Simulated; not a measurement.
# C₃H₈S: a spread of methods and bases

Aim: run C₃H₈S under a spread of inputs, and see what each costs and gives.

The runs use an electronic-structure code, Gaussian basis; the settings change from run to run.

### Step 1. The geometry

The geometry comes from an earlier relaxation with PBE0-D4 in a triple-zeta def2 set; it is a stationary point, not always the lowest conformer.

SMILES `CCSC`, 12 atoms, charge 0, spin multiplicity 1.

Atoms are counted from 1 here; the program's logs count them from 0.

Bond lengths: C1–C2 1.516 Å, C1–H5 1.092 Å, C1–H6 1.094 Å, C1–H7 1.091 Å, C2–S3 1.805 Å, C2–H8 1.094 Å, C2–H9 1.093 Å, S3–C4 1.797 Å, C4–H10 1.092 Å, C4–H11 1.091 Å, C4–H12 1.090 Å. Angles: C2–C1–H5 111.5°, C2–C1–H6 110.5°, C2–C1–H7 110.8°, H5–C1–H6 107.5°, H5–C1–H7 108.0°, H6–C1–H7 108.4°, C1–C2–S3 114.8°, C1–C2–H8 111.2°, C1–C2–H9 110.6°, S3–C2–H8 108.5°, S3–C2–H9 104.3°, H8–C2–H9 106.8°, C2–S3–C4 100.6°, S3–C4–H10 111.0°, S3–C4–H11 112.1°, S3–C4–H12 106.8°, H10–C4–H11 109.8°, H10–C4–H12 108.6° and more.

Coordinates:

```xyz
12

C    -0.70880    1.33481    0.19720
C    -0.42988    0.08657    1.01077
S     1.19761   -0.64604    0.74179
C     1.01458   -1.25279   -0.93932
H    -0.70185    1.12489   -0.87428
H    -1.69309    1.74244    0.44549
H     0.04198    2.10203    0.39468
H    -1.18958   -0.68060    0.83303
H    -0.45169    0.31202    2.08003
H     0.17411   -1.94599   -1.01639
H     0.89178   -0.44149   -1.65783
H     1.93183   -1.79075   -1.18107
```

### Step 2. r2SCAN0/def2-TZVPP

Set apart from the defaults: unrestricted orbitals, atoms shaken by 0.15 Å, a point charge of 2.00 e beside it, D3(BJ) dispersion.

Input file in.yaml:

```yaml
crystal:
  periodic: [false, false, false]
  atoms:
    - {symbol: C, position_ang: [-0.578266, 1.295350, 0.056067]}
    - {symbol: C, position_ang: [-0.498117, 0.168828, 1.048902]}
    - {symbol: S, position_ang: [1.178772, -0.806757, 0.569731]}
    - {symbol: C, position_ang: [0.915244, -1.391583, -0.736468]}
    - {symbol: H, position_ang: [-0.542941, 1.132476, -0.778478]}
    - {symbol: H, position_ang: [-1.866347, 1.775251, 0.438676]}
    - {symbol: H, position_ang: [0.151393, 2.221482, 0.457336]}
    - {symbol: H, position_ang: [-1.242990, -0.640534, 0.751751]}
    - {symbol: H, position_ang: [-0.374058, 0.134680, 1.914770]}
    - {symbol: H, position_ang: [0.164790, -1.946739, -1.025159]}
    - {symbol: H, position_ang: [0.965933, -0.586081, -1.662693]}
    - {symbol: H, position_ang: [2.057602, -1.857174, -1.157682]}
basis:
  gaussian: {orbitals: def2-TZVPP, point_charges: [{charge: 2.00, position_ang: [6.687, -0.428, 0.565]}]}
magnetization: {spin_polarized: true, initial_magnetization: 0}
hamiltonian: {xc: {name: r2SCAN0}, dispersion: d3bj}
output: {forces: true}
```

Run with:

```sh
> dft run in.yaml --threads 4 --pin off --events-out ev --progress --plain --max-ram 10444MiB
```

Output, shortened:

```text
Warning: the engine holds no damping parameters fitted to this dispersion correction and functional, so the run takes those fitted to r2scan0 beside the three-body term, which d3bj leaves out (hamiltonian.dispersion, under Limitations)
Functional definition: r2SCAN0
  name "r2SCAN0"
  cite "Bursch, Neugebauer, Ehlert & Grimme, J. Chem. Phys. 156, 134105 (2022) doi:10.1063/5.0086040"
  cite "Furness, Kaplan, Ning, Perdew & Sun, J. Phys. Chem. Lett. 11, 8208 (2020) doi:10.1021/acs.jpclett.0c02405"
  cite "Furness, Kaplan, Ning, Perdew & Sun, J. Phys. Chem. Lett. 11, 9248 (2020) doi:10.1021/acs.jpclett.0c03077"
  parent r2scan
[...]
1327 factors; their error is unknown
[...]
mean field -14067.88459791 eV, -516.9852234186 hartree, gradient 3.2e-5 eV, S^2 0.000000; 0 other end points of the search recorded, 0 dependent functions left out
[...]
reference -14067.88460882 eV, -516.9852238196 hartree; 21, 21 occupied and 226, 226 virtual orbitals, 1327 factors
Total energy: -14067.96523187 eV, -516.9881866620 hartree
Atom 0 at    -0.578266     1.295350     0.056067 Å, force    -3.145077     7.722399    21.336411 eV/Å
Atom 1 at    -0.498117     0.168828     1.048902 Å, force    -0.631670    -3.271158   -16.521520 eV/Å
Atom 2 at     1.178772    -0.806757     0.569731 Å, force     1.785508     6.250795    15.223083 eV/Å
Atom 3 at     0.915244    -1.391583    -0.736468 Å, force     5.154226    -1.326404   -16.510164 eV/Å
Atom 4 at    -0.542941     1.132476    -0.778478 Å, force     0.589336    -3.372654   -16.137721 eV/Å
Atom 5 at    -1.866347     1.775251     0.438676 Å, force     3.918517    -1.121495    -1.775194 eV/Å
Atom 6 at     0.151393     2.221482     0.457336 Å, force    -2.003828    -2.555245    -1.583823 eV/Å
Atom 7 at    -1.242990    -0.640534     0.751751 Å, force     0.797571     1.095086     0.605126 eV/Å
Atom 8 at    -0.374058     0.134680     1.914770 Å, force     1.425021     1.078680    13.578236 eV/Å
Atom 9 at     0.164790    -1.946739    -1.025159 Å, force    -3.709524    -3.570650    -0.928243 eV/Å
Atom 10 at     0.965933    -0.586081    -1.662693 Å, force    -0.583238    -1.338007     1.526631 eV/Å
Atom 11 at     2.057602    -1.857174    -1.157682 Å, force    -3.393182     0.417063     1.155533 eV/Å
Dipole moment:    -0.724889     0.143426    -0.151974 e Å
```

Wall time 6.5 s (4 threads of Intel Xeon Platinum 8175M at 2.50GHz, shared host); peak memory 0.84 GiB.

Largest force 22.908 eV/Å, dipole 3.62 D, ⟨S²⟩ 0.000.

### Step 3. rPW86-PBE/cc-pVTZ

This run has charge -1, multiplicity 2, atoms shaken by 0.15 Å, a point charge of -1.00 e beside it, high accuracy.

Input file in.yaml:

```yaml
crystal:
  periodic: [false, false, false]
  atoms:
    - {symbol: C, position_ang: [-0.889500, 1.225220, -0.004440]}
    - {symbol: C, position_ang: [-0.338408, 0.209188, 0.943538]}
    - {symbol: S, position_ang: [1.269761, -0.598665, 0.717616]}
    - {symbol: C, position_ang: [1.106649, -1.459184, -1.088758]}
    - {symbol: H, position_ang: [-0.529515, 1.049125, -0.889934]}
    - {symbol: H, position_ang: [-1.505869, 1.891441, 0.394359]}
    - {symbol: H, position_ang: [-0.053855, 2.093545, 0.185771]}
    - {symbol: H, position_ang: [-1.488850, -0.873996, 1.022377]}
    - {symbol: H, position_ang: [-0.336781, 0.385176, 1.735175]}
    - {symbol: H, position_ang: [0.044590, -1.906910, -1.024434]}
    - {symbol: H, position_ang: [0.765549, -0.274151, -1.715030]}
    - {symbol: H, position_ang: [1.998367, -1.438448, -0.850215]}
basis:
  gaussian: {orbitals: cc-pVTZ, point_charges: [{charge: -1.00, position_ang: [5.016, -0.145, 0.787]}]}
total_charge: -1
magnetization: {spin_polarized: true, initial_magnetization: 1}
hamiltonian: {xc: {name: rPW86-PBE}}
accuracy: high
output: {forces: true}
```

Launched as before.

Output, shortened:

```text
Functional definition: rPW86-PBE
  name "rPW86-PBE"
  cite "Murray, Lee & Langreth, J. Chem. Theory Comput. 5, 2754 (2009) doi:10.1021/ct900365q"
  cite "Perdew, Burke & Ernzerhof, Phys. Rev. Lett. 77, 3865 (1996) doi:10.1103/PhysRevLett.77.3865"
  parent pbe
[...]
4306 factors; integrals over basis functions are off by at most 4.3e-9 eV
[...]
mean field -14083.55525647 eV, -517.5611094986 hartree, gradient 6.1e-8 eV, S^2 0.752986; 5 other end points of the search recorded, 0 dependent functions left out
[...]
reference -14083.55527001 eV, -517.5611099963 hartree; 22, 21 occupied and 214, 215 virtual orbitals, 4306 factors
Total energy: -14083.55527001 eV, -517.5611099963 hartree
Atom 0 at    -0.889500     1.225220    -0.004440 Å, force     5.578359     1.118378     4.744046 eV/Å
Atom 1 at    -0.338408     0.209188     0.943538 Å, force    -0.886363    -7.197416   -19.971673 eV/Å
Atom 2 at     1.269761    -0.598665     0.717616 Å, force    -0.989657     1.745150     1.874971 eV/Å
Atom 3 at     1.106649    -1.459184    -1.088758 Å, force   -11.939504     4.205055    -4.035709 eV/Å
Atom 4 at    -0.529515     1.049125    -0.889934 Å, force     0.129537    -0.976977    -5.810588 eV/Å
Atom 5 at    -1.505869     1.891441     0.394359 Å, force    -4.468997     1.906910     0.722059 eV/Å
Atom 6 at    -0.053855     2.093545     0.185771 Å, force    -0.392828    -0.963760    -0.410275 eV/Å
Atom 7 at    -1.488850    -0.873996     1.022377 Å, force     0.786773     0.789073    -0.265322 eV/Å
Atom 8 at    -0.336781     0.385176     1.735175 Å, force    -0.636348     4.852466    21.457434 eV/Å
Atom 9 at     0.044590    -1.906910    -1.024434 Å, force     2.279719    -0.450121     0.075356 eV/Å
Atom 10 at     0.765549    -0.274151    -1.715030 Å, force     1.307516    -3.331591     1.121213 eV/Å
Atom 11 at     1.998367    -1.438448    -0.850215 Å, force     8.778398    -1.682622     0.497969 eV/Å
Dipole moment:     0.845625     0.469967    -0.119348 e Å
```

Run time: 30 s. Hardware: 4 threads of Intel Xeon Platinum 8175M at 2.50GHz, shared host; peak memory 2 GiB.

Largest force 22.008 eV/Å, ⟨S²⟩ 0.753.

### Step 4. r2SCANh/cc-pVTZ-DK

Options: multiplicity 3, relativity set to scalar, the search for lower states set to off.

Input file in.yaml:

```yaml
crystal:
  periodic: [false, false, false]
  atoms:
    - {symbol: C, position_ang: [-0.708802, 1.334814, 0.197204]}
    - {symbol: C, position_ang: [-0.429883, 0.086573, 1.010772]}
    - {symbol: S, position_ang: [1.197611, -0.646037, 0.741789]}
    - {symbol: C, position_ang: [1.014578, -1.252792, -0.939319]}
    - {symbol: H, position_ang: [-0.701854, 1.124887, -0.874285]}
    - {symbol: H, position_ang: [-1.693086, 1.742437, 0.445488]}
    - {symbol: H, position_ang: [0.041981, 2.102031, 0.394684]}
    - {symbol: H, position_ang: [-1.189580, -0.680599, 0.833032]}
    - {symbol: H, position_ang: [-0.451685, 0.312019, 2.080025]}
    - {symbol: H, position_ang: [0.174109, -1.945991, -1.016393]}
    - {symbol: H, position_ang: [0.891779, -0.441492, -1.657831]}
    - {symbol: H, position_ang: [1.931829, -1.790749, -1.181065]}
basis:
  gaussian: {orbitals: cc-pVTZ-DK}
magnetization: {spin_polarized: true, initial_magnetization: 2}
hamiltonian: {xc: {name: r2SCANh}, pseudopotentials: {relativity: scalar}}
scf: {lower_state_search: off}
```

Launched as before.

Output, shortened:

```text
Functional definition: r2SCANh
  name "r2SCANh"
  cite "Bursch, Neugebauer, Ehlert & Grimme, J. Chem. Phys. 156, 134105 (2022) doi:10.1063/5.0086040"
  cite "Furness, Kaplan, Ning, Perdew & Sun, J. Phys. Chem. Lett. 11, 8208 (2020) doi:10.1021/acs.jpclett.0c02405"
  cite "Furness, Kaplan, Ning, Perdew & Sun, J. Phys. Chem. Lett. 11, 9248 (2020) doi:10.1021/acs.jpclett.0c03077"
  parent r2scan
[...]
1245 factors; their error is unknown
[...]
mean field -14101.41611212 eV, -518.2174838373 hartree, gradient 1.9e-6 eV, S^2 2.007991; 0 other end points of the search recorded, 0 dependent functions left out
reference -14101.41612505 eV, -518.2174843123 hartree; 22, 20 occupied and 214, 216 virtual orbitals, 1245 factors
Total energy: -14101.41612505 eV, -518.2174843123 hartree
Relativity: scalar
Checks for a lower state left out: stability, starts, cluster_reference, orbital_swaps, neighbouring_geometries, increment
```

It took 4.7 s on 4 threads of Intel Xeon Platinum 8175M at 2.50GHz, shared host; peak memory 0.7 GiB.

⟨S²⟩ 2.008.

### Step 5. r2SCANh/x2c-TZVPPall

This run has high accuracy, the search for lower states set to off.

in.yaml: that of step 4 with these lines changed.

```diff
@@ -16,5 +16,6 @@
 basis:
-  gaussian: {orbitals: cc-pVTZ-DK}
-magnetization: {spin_polarized: true, initial_magnetization: 2}
-hamiltonian: {xc: {name: r2SCANh}, pseudopotentials: {relativity: scalar}}
+  gaussian: {orbitals: x2c-TZVPPall}
+hamiltonian: {xc: {name: r2SCANh}}
+accuracy: high
 scf: {lower_state_search: off}
+output: {forces: true}
```

Same command.

Output, shortened:

```text
Functional definition: r2SCANh
  name "r2SCANh"
  cite "Bursch, Neugebauer, Ehlert & Grimme, J. Chem. Phys. 156, 134105 (2022) doi:10.1063/5.0086040"
  cite "Furness, Kaplan, Ning, Perdew & Sun, J. Phys. Chem. Lett. 11, 8208 (2020) doi:10.1021/acs.jpclett.0c02405"
  cite "Furness, Kaplan, Ning, Perdew & Sun, J. Phys. Chem. Lett. 11, 9248 (2020) doi:10.1021/acs.jpclett.0c03077"
  parent r2scan
[...]
4446 factors; integrals over basis functions are off by at most 1.8e-8 eV
[...]
mean field -14106.53208541 eV, -518.4054923880 hartree, gradient 3.6e-8 eV, S^2 0.000000; 0 other end points of the search recorded, 0 dependent functions left out
[...]
reference -14106.53208625 eV, -518.4054924189 hartree; 21, 21 occupied and 226, 226 virtual orbitals, 4446 factors
Total energy: -14106.53208625 eV, -518.4054924189 hartree
Relativity: scalar
[...]
Atom 4 at    -0.701854     1.124887    -0.874285 Å, force    -0.000024     0.013026     0.087690 eV/Å
Atom 5 at    -1.693086     1.742437     0.445488 Å, force     0.072750    -0.033109    -0.018788 eV/Å
Atom 6 at     0.041981     2.102031     0.394684 Å, force    -0.059161    -0.062358    -0.016257 eV/Å
Atom 7 at    -1.189580    -0.680599     0.833032 Å, force     0.048770     0.052404     0.007521 eV/Å
Atom 8 at    -0.451685     0.312019     2.080025 Å, force     0.001994    -0.014790    -0.078923 eV/Å
Atom 9 at     0.174109    -1.945991    -1.016393 Å, force     0.062235     0.056350     0.007640 eV/Å
Atom 10 at     0.891779    -0.441492    -1.657831 Å, force     0.009657    -0.065473     0.052741 eV/Å
Atom 11 at     1.931829    -1.790749    -1.181065 Å, force    -0.078902     0.046269     0.021623 eV/Å
Dipole moment:    -0.268554     0.034604    -0.199027 e Å
Checks for a lower state left out: stability, starts, cluster_reference, orbital_swaps, neighbouring_geometries, increment
```

Run time: 16 s. Hardware: 4 threads of Intel Xeon Platinum 8175M at 2.50GHz, shared host; peak memory 1.8 GiB.

Largest force 0.172 eV/Å, dipole 1.61 D.

### Step 6. r2SCANh/aug-pcseg-2

Set apart from the defaults: charge +1, multiplicity 2, atoms shaken by 0.08 Å, density fitting with def2-universal-jkfit, finite nuclei.

Input file in.yaml:

```yaml
crystal:
  periodic: [false, false, false]
  atoms:
    - {symbol: C, position_ang: [-0.616609, 1.469351, 0.087212]}
    - {symbol: C, position_ang: [-0.430118, 0.074124, 1.022870]}
    - {symbol: S, position_ang: [1.162103, -0.687318, 0.824993]}
    - {symbol: C, position_ang: [1.022946, -1.294649, -0.830819]}
    - {symbol: H, position_ang: [-0.803542, 1.186130, -0.877257]}
    - {symbol: H, position_ang: [-1.773070, 1.700395, 0.466032]}
    - {symbol: H, position_ang: [0.066351, 2.042679, 0.323965]}
    - {symbol: H, position_ang: [-1.201688, -0.740937, 0.733968]}
    - {symbol: H, position_ang: [-0.343665, 0.303093, 2.090145]}
    - {symbol: H, position_ang: [0.216542, -1.909435, -1.154219]}
    - {symbol: H, position_ang: [1.061946, -0.445009, -1.753593]}
    - {symbol: H, position_ang: [1.941098, -1.791794, -1.110185]}
basis:
  gaussian: {orbitals: aug-pcseg-2, fitting: {mean_field: def2-universal-jkfit}, nuclear_model: gaussian}
total_charge: 1
magnetization: {spin_polarized: true, initial_magnetization: 1}
hamiltonian: {xc: {name: r2SCANh}}
```

Same command.

Output, shortened:

```text
Functional definition: r2SCANh
  name "r2SCANh"
  cite "Bursch, Neugebauer, Ehlert & Grimme, J. Chem. Phys. 156, 134105 (2022) doi:10.1063/5.0086040"
  cite "Furness, Kaplan, Ning, Perdew & Sun, J. Phys. Chem. Lett. 11, 8208 (2020) doi:10.1021/acs.jpclett.0c02405"
  cite "Furness, Kaplan, Ning, Perdew & Sun, J. Phys. Chem. Lett. 11, 9248 (2020) doi:10.1021/acs.jpclett.0c03077"
  parent r2scan
[...]
497 factors; integrals over basis functions are off by at most 1.2e0 eV
[...]
mean field -14065.40358534 eV, -516.8940478883 hartree, gradient 3.7e-5 eV, S^2 0.758289; 0 other end points of the search recorded, 0 dependent functions left out
reference -14065.40360249 eV, -516.8940485184 hartree; 21, 20 occupied and 351, 352 virtual orbitals, 497 factors
Total energy: -14065.40360249 eV, -516.8940485184 hartree
```

It took 9.5 s on 4 threads of Intel Xeon Platinum 8175M at 2.50GHz, shared host; peak memory 0.85 GiB.

⟨S²⟩ 0.758.

### Step 7. wB97/6-31G*

This run has charge -1, multiplicity 2.

Input file in.yaml:

```yaml
crystal:
  periodic: [false, false, false]
  atoms:
    - {symbol: C, position_ang: [-0.708802, 1.334814, 0.197204]}
    - {symbol: C, position_ang: [-0.429883, 0.086573, 1.010772]}
    - {symbol: S, position_ang: [1.197611, -0.646037, 0.741789]}
    - {symbol: C, position_ang: [1.014578, -1.252792, -0.939319]}
    - {symbol: H, position_ang: [-0.701854, 1.124887, -0.874285]}
    - {symbol: H, position_ang: [-1.693086, 1.742437, 0.445488]}
    - {symbol: H, position_ang: [0.041981, 2.102031, 0.394684]}
    - {symbol: H, position_ang: [-1.189580, -0.680599, 0.833032]}
    - {symbol: H, position_ang: [-0.451685, 0.312019, 2.080025]}
    - {symbol: H, position_ang: [0.174109, -1.945991, -1.016393]}
    - {symbol: H, position_ang: [0.891779, -0.441492, -1.657831]}
    - {symbol: H, position_ang: [1.931829, -1.790749, -1.181065]}
basis:
  gaussian: {orbitals: "6-31G*"}
total_charge: -1
magnetization: {spin_polarized: true, initial_magnetization: 1}
hamiltonian: {xc: {name: wB97}}
output: {forces: true}
```

Launched as before.

Output, shortened:

```text
Functional definition: wB97
  name "wB97"
  cite "Chai & Head-Gordon, J. Chem. Phys. 128, 084106 (2008) doi:10.1063/1.2834918"
  cite "Becke, J. Chem. Phys. 107, 8554 (1997) doi:10.1063/1.475007"
[...]
  # The coefficients of nought are those of the uniform gas.
[...]
      + integral(e_c_pw_opposite_spin*poly(b97_u_opposite, 1, cos1, cos2, cos3, cos4))
1071 factors; their error is unknown
337 factors; integrals over basis functions are off by at most 1.3e-5 eV
[...]
mean field -14071.94206552 eV, -517.1343326030 hartree, gradient 2.9e-5 eV, S^2 0.753010; 4 other end points of the search recorded, 0 dependent functions left out
[...]
reference -14071.94205922 eV, -517.1343323713 hartree; 22, 21 occupied and 58, 59 virtual orbitals, 1071 factors
Total energy: -14071.94205922 eV, -517.1343323713 hartree
[...]
Atom 2 at     1.197611    -0.646037     0.741789 Å, force     5.039061    -0.104846     4.114900 eV/Å
Atom 3 at     1.014578    -1.252792    -0.939319 Å, force    -1.472041    -0.166864    -1.547265 eV/Å
Atom 4 at    -0.701854     1.124887    -0.874285 Å, force     0.027511    -0.087592    -0.239255 eV/Å
Atom 5 at    -1.693086     1.742437     0.445488 Å, force    -0.314976     0.415084    -0.050110 eV/Å
Atom 6 at     0.041981     2.102031     0.394684 Å, force     0.312620     0.149733     0.121320 eV/Å
Atom 7 at    -1.189580    -0.680599     0.833032 Å, force    -0.796751    -0.080787    -0.144510 eV/Å
Atom 8 at    -0.451685     0.312019     2.080025 Å, force     0.152871    -0.004475     0.034337 eV/Å
Atom 9 at     0.174109    -1.945991    -1.016393 Å, force    -0.562303    -0.509176    -0.571133 eV/Å
Atom 10 at     0.891779    -0.441492    -1.657831 Å, force    -0.184724     0.271625    -0.815197 eV/Å
Atom 11 at     1.931829    -1.790749    -1.181065 Å, force     0.087120     0.038504     0.160004 eV/Å
Dipole moment:    -0.677880     0.325580    -0.358766 e Å
```

Wall time 5.5 s (4 threads of Intel Xeon Platinum 8175M at 2.50GHz, shared host); peak memory 0.32 GiB.

Largest force 6.507 eV/Å, ⟨S²⟩ 0.753.

### Step 8. BHLYP/pcseg-2

Options: charge +1, multiplicity 2, a grid of angular degree 11.

in.yaml: that of step 7 with these lines changed.

```diff
@@ -16,6 +16,5 @@
 basis:
-  gaussian: {orbitals: "6-31G*"}
-total_charge: -1
+  gaussian: {orbitals: pcseg-2, final_grid: {core_spheres: 5, valence_spheres: 4, degree: 11}}
+total_charge: 1
 magnetization: {spin_polarized: true, initial_magnetization: 1}
-hamiltonian: {xc: {name: wB97}}
-output: {forces: true}
+hamiltonian: {xc: {name: BHLYP}}
```

Launched as before.

Output:

```text
Functional definition: BHLYP
  name "BHLYP"
  cite "Becke, J. Chem. Phys. 98, 1372 (1993) doi:10.1063/1.464304"
  cite "Becke, Phys. Rev. A 38, 3098 (1988) doi:10.1103/PhysRevA.38.3098"
  cite "Lee, Yang & Parr, Phys. Rev. B 37, 785 (1988) doi:10.1103/PhysRevB.37.785"
  parameter a = 0.5
  exchange = (1 - a)*b88_x + a*exact_x
  correlation = lyp_c
1285 factors; their error is unknown
mean field evaluation 1: about -14055.7302 eV, gradient 5.2e1 eV
mean field evaluation 2: about -14051.5990 eV, gradient 5.6e1 eV
mean field evaluation 4: about -14067.9927 eV, gradient 2.7e0 eV
mean field evaluation 8: about -14068.0905 eV, gradient 1.1e-1 eV
mean field evaluation 16: about -14068.2357 eV, gradient 3.6e-3 eV
mean field -14068.23567345 eV, -516.9981252066 hartree, gradient 1.4e-5 eV, S^2 0.756830; 0 other end points of the search recorded, 0 dependent functions left out
reference -14068.23577767 eV, -516.9981290365 hartree; 21, 20 occupied and 215, 216 virtual orbitals, 1285 factors
Total energy: -14068.23577767 eV, -516.9981290365 hartree
```

Wall time 3.1 s (4 threads of Intel Xeon Platinum 8175M at 2.50GHz, shared host); peak memory 0.67 GiB.

⟨S²⟩ 0.757.

[end of part 1 of 2]
